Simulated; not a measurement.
# HClO (triplet): one geometry, many settings at distance Cl1–H2 along a hydrogen transfer = 1.328 Å

What do other methods and options give for HClO (triplet) at this geometry, and how long do they take?

Method: the settings change from run to run; program: unnamed code, Gaussian basis.

6 further runs of the same task are left out: 2 for a mislabelled method, 4 that didn't finish.

### 1 The geometry

The geometry derives from fragments relaxed apart (PBE0/def2-TZVP) and kept rigid, so it is no stationary point. A hydrogen atom is moved between rigid fragments.

3 atoms, charge 0, spin multiplicity 3.

Atoms are counted from 1 here; the program's logs count them from 0.

Bond lengths: Cl1–H2 1.328 Å.

As a file:

```xyz
3
ClHO
Cl    0.0000    0.0000   -1.3127
H     0.0000    0.0000    0.0153
O     0.0000    0.0000    1.2973
```

### 2 CCSD on UHF/def2-SVP

The input, in.yaml:

```yaml
crystal:
  periodic: [false, false, false]
  atoms:
    - {symbol: Cl, position_ang: [0.000000, 0.000000, -1.312667]}
    - {symbol: H, position_ang: [0.000000, 0.000000, 0.015333]}
    - {symbol: O, position_ang: [0.000000, 0.000000, 1.297333]}
basis:
  gaussian: {orbitals: def2-SVP}
magnetization: {spin_polarized: true, initial_magnetization: 2}
correlation: {method: ccsd, electrons: outside_noble_gas}
scf: {omitted_lower_state_checks: [cluster_reference]}
```

Started as:

```console
> dft run in.yaml --threads 1 --pin off --events-out ev --progress --plain --max-ram 2393MiB
```

The program printed:

```text
Functional definition: HF
  name "HF"
  cite "Fock, Z. Phys. 61, 126 (1930) doi:10.1007/BF01340294"
  parent pbe
  exchange = exact_x
  correlation = 0
these checks for a lower state are left out or cut short: cluster_reference
339 factors; integrals over basis functions are off by at most 1.4e-3 eV
mean field evaluation 1: about -14545.1785 eV, gradient 1.3e1 eV
mean field evaluation 2: about -14545.1940 eV, gradient 1.3e1 eV
mean field evaluation 4: about -14547.5224 eV, gradient 2.8e0 eV
mean field evaluation 8: about -14547.6650 eV, gradient 3.0e-1 eV
mean field evaluation 16: about -14547.6671 eV, gradient 3.9e-6 eV
mean field evaluation 32: about -14547.6671 eV, gradient 2.2e-2 eV
mean field evaluation 64: about -14540.9762 eV, gradient 1.6e1 eV
mean field evaluation 96: about -14545.0504 eV, gradient 1.3e0 eV
mean field evaluation 128: about -14547.5760 eV, gradient 3.3e0 eV
mean field evaluation 160: about -14544.5995 eV, gradient 6.3e0 eV
mean field -14547.70184348 eV, -534.6181819615 hartree, gradient 1.2e-6 eV, S^2 2.009173; 11 other end points of the search recorded, 0 dependent functions left out
6 core orbitals not correlated: weight in the atoms' cores, before any rotation towards them, 1.000 or more for the frozen orbitals, at most 0.000 for the correlated occupied ones
reference -14547.70184348 eV, -534.6181819615 hartree; 8, 6 occupied and 23, 25 virtual orbitals, 339 factors
second order -6.91016082 eV of doubles, -0.00000000 eV of singles
cycle   1  -7.54003447 eV  change   -6.3e-1 eV  update   4.8e-2
cycle   2  -7.70521953 eV  change   -1.7e-1 eV  update   1.7e-2
cycle   3  -7.72593419 eV  change   -2.1e-2 eV  update   1.4e-2
cycle   4  -7.73724805 eV  change   -1.1e-2 eV  update   1.1e-2
cycle   5  -7.74178642 eV  change   -4.5e-3 eV  update   7.4e-3
cycle   6  -7.74547042 eV  change   -3.7e-3 eV  update   3.3e-3
cycle   7  -7.74550288 eV  change   -3.2e-5 eV  update   1.1e-3
cycle   8  -7.74576453 eV  change   -2.6e-4 eV  update   5.6e-4
cycle   9  -7.74561392 eV  change    1.5e-4 eV  update   1.6e-4
cycle  10  -7.74564935 eV  change   -3.5e-5 eV  update   5.7e-5
cycle  11  -7.74566632 eV  change   -1.7e-5 eV  update   2.1e-5
cycle  12  -7.74566242 eV  change    3.9e-6 eV  update   5.6e-6
Total energy: -14555.44750590 eV, -534.9028298051 hartree
Checks for a lower state left out: cluster_reference
```

Wall time 1.5 s (1 thread of Arm Neoverse V1, shared host).

From the report: ⟨S²⟩ of the determinant 2.009 (pure triplet: 2.00); correlation -7.7457 eV; T1 0.021; largest double amplitude 0.04.

### 3 CASSCF(12,7)/STO-3G

The input, in.yaml:

```yaml
crystal:
  periodic: [false, false, false]
  atoms:
    - {symbol: Cl, position_ang: [0.000000, 0.000000, -1.312667]}
    - {symbol: H, position_ang: [0.000000, 0.000000, 0.015333]}
    - {symbol: O, position_ang: [0.000000, 0.000000, 1.297333]}
basis:
  gaussian: {orbitals: STO-3G}
magnetization: {spin_polarized: false, initial_magnetization: 2}
correlation: {active_space: {window: {electrons: 12, orbitals: 7}}}
accuracy: high
output: {forces: true}
```

Same command.

The program printed:

```text
Functional definition: HF
  name "HF"
  cite "Fock, Z. Phys. 61, 126 (1930) doi:10.1007/BF01340294"
  parent pbe
  exchange = exact_x
  correlation = 0
230 factors; integrals over basis functions are off by at most 5.6e-8 eV
mean field evaluation 1: about -14391.8107 eV, gradient 1.3e1 eV
mean field evaluation 2: about -14391.8458 eV, gradient 1.3e1 eV
mean field evaluation 4: about -14392.1574 eV, gradient 1.1e1 eV
mean field evaluation 8: about -14392.4910 eV, gradient 3.6e0 eV
mean field evaluation 16: about -14392.8075 eV, gradient 1.3e-3 eV
mean field evaluation 32: about -14392.3147 eV, gradient 1.4e-8 eV
mean field -14392.80749197 eV, -528.9259195346 hartree, gradient 2.6e-8 eV, S^2 2.000000; 7 other end points of the search recorded, 0 dependent functions left out
reference -14392.80749197 eV, -528.9259195346 hartree; 14, 12 occupied and 1, 3 virtual orbitals, 230 factors
state -14392.80749591 eV, -528.9259196793 hartree
the calculation of the forces begins
Total energy: -14392.80749591 eV, -528.9259196793 hartree
Atom 0 at     0.000000     0.000000    -1.312667 Å, force    -0.000000    -0.000000    -2.829171 eV/Å
Atom 1 at     0.000000     0.000000     0.015333 Å, force    -0.000000    -0.000000    -1.112285 eV/Å
Atom 2 at     0.000000     0.000000     1.297333 Å, force     0.000000     0.000000     3.941457 eV/Å
Dipole moment:     0.000000     0.000000     0.887898 e Å
```

Run time: 0.24 s. Hardware: 1 thread of Arm Neoverse V1, shared host.

From the report: 49 determinants; active occupations 2.00, 2.00, 2.00, 2.00, 2.00, 1.00, 1.00. With so small a space the active step adds no correlation: the energy is the mean field's.

### 4 BCCD on ROHF/STO-3G

in.yaml, as its differences from that of step 3:

```diff
@@ -9,3 +9,3 @@
 magnetization: {spin_polarized: false, initial_magnetization: 2}
-correlation: {active_space: {window: {electrons: 12, orbitals: 7}}}
+correlation: {method: bccd, electrons: outside_noble_gas}
 accuracy: high
```

Same command.

The program printed:

```text
Functional definition: HF
  name "HF"
  cite "Fock, Z. Phys. 61, 126 (1930) doi:10.1007/BF01340294"
  parent pbe
  exchange = exact_x
  correlation = 0
230 factors; integrals over basis functions are off by at most 5.6e-8 eV
mean field evaluation 1: about -14391.8107 eV, gradient 1.3e1 eV
mean field evaluation 2: about -14391.8458 eV, gradient 1.3e1 eV
mean field evaluation 4: about -14392.1574 eV, gradient 1.1e1 eV
mean field evaluation 8: about -14392.4910 eV, gradient 3.6e0 eV
mean field evaluation 16: about -14392.8075 eV, gradient 1.3e-3 eV
mean field evaluation 32: about -14386.4675 eV, gradient 2.0e1 eV
mean field evaluation 64: about -14392.3146 eV, gradient 6.7e-2 eV
mean field evaluation 96: about -14392.2215 eV, gradient 2.7e0 eV
mean field evaluation 128: about -14392.3147 eV, gradient 3.6e-4 eV
mean field -14392.80749197 eV, -528.9259195346 hartree, gradient 2.6e-8 eV, S^2 2.000000; 7 other end points of the search recorded, 0 dependent functions left out
mean field evaluation 160: about -14392.8571 eV, gradient 2.4e-1 eV
mean field evaluation 192: about -14392.4182 eV, gradient 1.0e-4 eV
determinant -14392.80749197 eV, -528.9259195346 hartree, with singles and doubles -14393.30862933 eV, -528.9443359930 hartree
determinant -14392.31466919 eV, -528.9078086314 hartree, with singles and doubles -14393.01161305 eV, -528.9334208459 hartree
determinant -14392.80749197 eV, -528.9259195346 hartree, with singles and doubles -14393.30852186 eV, -528.9443320435 hartree
determinant -14392.31466919 eV, -528.9078086314 hartree, with singles and doubles -14393.01171069 eV, -528.9334244343 hartree
6 core orbitals not correlated: weight in the atoms' cores, before any rotation towards them, 1.000 or more for the frozen orbitals, at most 0.000 for the correlated occupied ones
reference -14392.80749197 eV, -528.9259195346 hartree; 8, 6 occupied and 1, 3 virtual orbitals, 230 factors
second order -0.33715281 eV of doubles, -0.03083323 eV of singles
cycle   1  -0.50134325 eV  change   -3.1e-4 eV  update   1.4e-3
cycle   2  -0.50086764 eV  change    4.8e-4 eV  update   5.2e-4
cycle   3  -0.50076036 eV  change    1.1e-4 eV  update   1.4e-4
cycle   4  -0.50076160 eV  change   -1.2e-6 eV  update   3.0e-5
cycle   5  -0.50076322 eV  change   -1.6e-6 eV  update   1.4e-5
cycle   6  -0.50075847 eV  change    4.7e-6 eV  update   7.8e-6
cycle   7  -0.50075451 eV  change    4.0e-6 eV  update   3.8e-6
cycle   8  -0.50075500 eV  change   -4.9e-7 eV  update   8.8e-7
cycle   9  -0.50075554 eV  change   -5.3e-7 eV  update   3.5e-7
cycle  10  -0.50075565 eV  change   -1.2e-7 eV  update   1.6e-7
cycle  11  -0.50075569 eV  change   -3.1e-8 eV  update   4.1e-8
cycle  12  -0.50075567 eV  change    1.3e-8 eV  update   2.0e-8
cycle  13  -0.50075569 eV  change   -1.8e-8 eV  update   1.0e-8
cycle  14  -0.50075569 eV  change   2.7e-10 eV  update   4.3e-9
cycle  15  -0.50075568 eV  change    1.0e-8 eV  update   1.6e-8
cycle  16  -0.50075567 eV  change    5.5e-9 eV  update   4.9e-9
cycle  17  -0.50075567 eV  change  -7.8e-11 eV  update   1.1e-9
the calculation of the forces begins
Total energy: -14393.30824764 eV, -528.9443219661 hartree
Atom 0 at     0.000000     0.000000    -1.312667 Å, force    -0.000000     0.000000    -3.377192 eV/Å
Atom 1 at     0.000000     0.000000     0.015333 Å, force     0.000000    -0.000000    -0.637458 eV/Å
Atom 2 at     0.000000     0.000000     1.297333 Å, force    -0.000000     0.000000     4.014650 eV/Å
Dipole moment:     0.000000    -0.000000     0.870412 e Å
```

Run time: 0.6 s. Hardware: 1 thread of Arm Neoverse V1, shared host.

From the report: correlation -0.5008 eV; largest double amplitude 0.07.

### 5 CASSCF(8,7)/cc-pVDZ

The input, in.yaml:

```yaml
crystal:
  periodic: [false, false, false]
  atoms:
    - {symbol: Cl, position_ang: [0.000000, 0.000000, -1.312667]}
    - {symbol: H, position_ang: [0.000000, 0.000000, 0.015333]}
    - {symbol: O, position_ang: [0.000000, 0.000000, 1.297333]}
basis:
  gaussian: {orbitals: cc-pVDZ}
magnetization: {spin_polarized: false, initial_magnetization: 2}
hamiltonian: {pseudopotentials: {relativity: none}}
correlation: {active_space: {window: {electrons: 8, orbitals: 7}, states: [{multiplicity: 3, weights: [1, 1, 1, 1]}, {multiplicity: 5, weights: [1]}], root: 0}}
```

The command is unchanged.

The program printed:

```text
Functional definition: HF
  name "HF"
  cite "Fock, Z. Phys. 61, 126 (1930) doi:10.1007/BF01340294"
  parent pbe
  exchange = exact_x
  correlation = 0
628 factors; integrals over basis functions are off by at most 2.1e-7 eV
mean field evaluation 1: about -14550.8279 eV, gradient 1.4e1 eV
mean field evaluation 2: about -14550.8364 eV, gradient 1.4e1 eV
mean field evaluation 4: about -14553.3465 eV, gradient 4.3e0 eV
mean field evaluation 8: about -14553.5056 eV, gradient 5.1e-1 eV
mean field evaluation 16: about -14553.5190 eV, gradient 5.6e-1 eV
mean field evaluation 32: about -14553.6844 eV, gradient 1.5e-6 eV
mean field evaluation 64: about -14546.0751 eV, gradient 6.8e-4 eV
mean field evaluation 96: about -14553.6763 eV, gradient 1.2e0 eV
mean field evaluation 128: about -14553.5079 eV, gradient 1.6e-1 eV
mean field evaluation 160: about -14553.4906 eV, gradient 1.6e0 eV
mean field -14553.68442127 eV, -534.8380376400 hartree, gradient 1.6e-6 eV, S^2 2.000000; 12 other end points of the search recorded, 0 dependent functions left out
reference -14553.68442127 eV, -534.8380376400 hartree; 14, 12 occupied and 23, 25 virtual orbitals, 628 factors
state -14554.26430304 eV, -534.8593479022 hartree
state -14553.95631762 eV, -534.8480296467 hartree
state -14553.91444943 eV, -534.8464910192 hartree
state -14551.30888499 eV, -534.7507382918 hartree
state -14542.95992200 eV, -534.4439195611 hartree
Total energy: -14554.26430304 eV, -534.8593479022 hartree
```

Wall time 15 s (1 thread of Arm Neoverse V1, shared host).

From the report: 1,225 determinants; active occupations (of the averaged states) 1.98, 1.63, 1.55, 1.39, 1.20, 0.24, 0.01.

### 6 All runs side by side

| level | correlated | functions | energy (eV) | time |
| --- | --- | --- | --- | --- |
| CCSD on UHF/def2-SVP | outside noble gas | 37 | -14555.4475 | 1.5 s |
| CASSCF(12,7)/STO-3G |  | 15 | -14392.8075 | 0.24 s |
| BCCD on ROHF/STO-3G | outside noble gas | 15 | -14393.3082 | 0.6 s |
| CASSCF(8,7)/cc-pVDZ (lowest root of an average) |  | 37 | -14554.2643 | 15 s |

### 7 Results

| quantity | value |
| --- | --- |
| runs | 4 |
| quickest | CASSCF(12,7)/STO-3G, 0.24 s |
| slowest | CASSCF(8,7)/cc-pVDZ (lowest root of an average), 15 s |

Total energies in different bases, with other cores or another treatment of relativity can't be set against each other. CASSCF(8,7)/cc-pVDZ (lowest root of an average) took 61 times as long as CASSCF(12,7)/STO-3G; the jobs differ in more than the method.
